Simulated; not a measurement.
According to r²SCAN+D4 (plane waves, PAW), SnS2 in the CdI2 type structure (P-3m1) relaxes to a = 3.663 Å, c = 6.008 Å. Sn has 6 nearest neighbours from 2.57 Å (octahedral); S has 3 nearest neighbours from 2.57 Å (trigonal pyramidal). Its formation energy from the elements is -0.52 eV/atom, with no fitted shifts.

The Kohn–Sham gap is 1.79 eV (indirect). The screened hybrid HSE06 puts the gap at 2.36 eV. Gap from r²SCAN+D4 with spin–orbit coupling: 1.79 eV. The electron mass is 0.24, 0.72, 0.81 mₑ (principal values). The hole mass is 0.56, 3.1, 6.2 mₑ (principal values).

An equation-of-state fit gives a bulk modulus of 222 kbar. The relaxed-ion elastic constants in GPa are C11 = 134, C12 = 35.0, C13 = 9.7, C14 = -0.7, C33 = 25.1, C44 = 8.2. The elastic constants imply a Debye temperature near 258 K. Without the LO–TO term the highest mode at Γ lies at 345 cm⁻¹. Bader charges are Sn +1.70, S -0.85 e.

Measured, for comparison: gap (eV) 2.18 [indirect; temperature not stated; as given in Joseph M. Gonzalez, Ivan I. Oleynik, Physical review. B. (2016), arXiv:1609.04381] against 1.79 (1.79 with spin–orbit coupling); HSE06 2.36; a (Å) 3.646 [room temperature; as given in arXiv:1803.05430] against 3.663; c (Å) 5.893 [room temperature; as given in arXiv:1803.05430] against 6.008. The calculation is for a static lattice.

The r²SCAN+D4 relaxation kept the symmetry of its start. The references are the lowest solids computed at this level, not always the standard phases. Scalar-relativistic: spin–orbit coupling is off unless named, which matters more the heavier the elements.

Potentials: the later of the program's two PAW sets.
